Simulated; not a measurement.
# Data sheet: Na (DFT)

Na:
```cif
data_Na
_chemical_formula_sum 'Na1'
_space_group_name_H-M_alt 'P 1'
_space_group_IT_number 1
_cell_length_a 3.65800
_cell_length_b 3.65800
_cell_length_c 3.65800
_cell_angle_alpha 109.471
_cell_angle_beta 109.471
_cell_angle_gamma 109.471
loop_
_space_group_symop_operation_xyz
  'x, y, z'
loop_
_atom_site_label
_atom_site_type_symbol
_atom_site_fract_x
_atom_site_fract_y
_atom_site_fract_z
_atom_site_occupancy
Na1 Na 0.00000 0.00000 0.00000 1
```

Space group Im-3m (No. 229), bcc (W type); conventional cell a = 4.224 Å, b = 4.224 Å, c = 4.224 Å, α = 90.00°, β = 90.00°, γ = 90.00°.

Method: r²SCAN (plane waves, PAW). The cell and atoms are relaxed at this level. Other levels are named where they apply.

### Cell and energy

| Quantity | Value |
|---|---|
| Volume per atom | 37.68 Å³ |
| Density | 1.01 g/cm³ |

### Electronic structure

| Item | Result |
|---|---|
| Electronic character | metallic (no gap) |
| Density of states at the Fermi level | 0.45 states/eV per atom (mean over ±0.08 eV) |

### Mechanics

| Property | Result |
|---|---|
| Bulk modulus (Birch–Murnaghan fit) | 7.6 GPa |
| Pressure derivative B′ | 3.6 |
| Elastic constants (relaxed ions, GPa) | C11 = 8.7, C12 = 7.1, C44 = 6.3 |
| Mechanical stability | stable (all eigenvalues of C positive) |
| Hill bulk and shear moduli | 7.6 and 2.9 GPa |
| Young's modulus | 7.6 GPa |
| Poisson's ratio | 0.33 |
| Debye temperature from the elastic constants | 167 K |

Measured values beside these (the calculation is for a static lattice, so differences also hold thermal and zero-point effects unless the basis says static lattice):

```tsv
quantity	measured	r²SCAN	basis and source
a (Å)	4.214	4.224	static lattice; 0 K; static lattice: zero-point anharmonic expansion removed; as given in Daniel Mejia-Rodriguez, S. B. Trickey, Physical review. B. (2018), arXiv:1807.09216
B₀ (GPa)	7.9	7.6	static lattice; 0 K; 0 K value with the zero-point phonon effect removed; as given in Daniel Mejia-Rodriguez, S. B. Trickey, Physical review. B. (2018), arXiv:1807.09216
C11 (GPa)	8.2	8.7	temperature not stated; as given in arXiv:1601.06701
C12 (GPa)	6.7	7.1	temperature not stated; as given in arXiv:1601.06701
C44 (GPa)	5.5	6.3	temperature not stated; as given in arXiv:1601.06701
```

Symmetry was held in the r²SCAN relaxation. As this level gives no gap, shear constants depend on the k-mesh and smearing (Fermi–Dirac, 0.1 eV here).

Potentials: the earlier of the program's two PAW sets. The files were generated under PBE; for other functionals the program regenerates the frozen cores, and for LDA and PBEsol the local potential too.
